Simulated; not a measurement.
System: bcc V. Method: HSE06-D3(BJ) (PAW).

Run with plane-wave cutoff 460 eV, 14×14×14 k mesh, Fermi–Dirac smearing 0.05 eV, no spin polarisation, scalar-relativistic PAW data made under PBE.

Cell (relaxed at this level):

```xyz
1
Lattice="-1.4534 1.4534 1.4534 1.4534 -1.4534 1.4534 1.4534 1.4534 -1.4534" Properties=species:S:1:pos:R:3 pbc="T T T"
V      0.0000     0.0000     0.0000
```

Q: Estimate the bulk modulus B0 and pressure derivative B′ of the bulk modulus that the calculation returns.

A: 
bulk modulus B0: 237 GPa
pressure derivative B′ of the bulk modulus: 4.3

Measured, for comparison: bulk modulus 161 GPa (corrected for temperature and zero-point phonon effects, our sources range from 159 to 166; as tabulated in Levämäki et al. (2014), arXiv:1402.3671). Computed (rounded) less measured: bulk modulus +47 % (+43 % to +49 % over the range).

The result took about 9 core-minutes (a rough figure).
